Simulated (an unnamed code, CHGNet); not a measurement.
Formation enthalpy of rock-salt MgSe: levels of theory against measurement

Reference value: -1.52 eV/atom (measured, 298 K, no zero-point or thermal correction; as tabulated in Zhang et al. (2018), doi:10.1038/s41524-018-0065-z).

```csv
level (code),value (eV/atom),difference (eV/atom)
CHGNet-r²SCAN (CHGNet),-1.472,+0.048
LDA (unnamed code),-1.293,+0.227
PBE (unnamed code),-1.241,+0.279
PBE-D3(BJ) (unnamed code),-1.302,+0.218
HSE06 (unnamed code),-1.402,+0.118
```

The best agreement in this table is that of CHGNet-r²SCAN (+0.048 eV/atom). PBE (+0.279 eV/atom) misses by most. Within 0.3 eV/atom: CHGNet-r²SCAN, LDA, PBE, PBE-D3(BJ), HSE06. Of the first-principles levels, HSE06 comes closest (+0.118 eV/atom); those without exact exchange (LDA, PBE, PBE-D3(BJ)) miss by more, +0.218 to +0.279 eV/atom.

The reference has no zero-point or thermal correction, while the calculations are for a static lattice, so the differences are not the levels' errors alone.  HSE06: MgSe is not a metal, but the reference element Mg is, and hybrids on metals are sensitive to the k mesh and can open a false gap. Each level is taken at its own relaxed cell. The unnamed code's density-functional and Hartree–Fock values are scalar-relativistic unless marked +SOC, with PAW data made under PBE.

Machine-learned potentials (CHGNet-r²SCAN) are trained on DFT data, which may include these solids.

Differences are worked out from the printed values.

The unnamed code is a quantum-chemistry and plane-wave program.
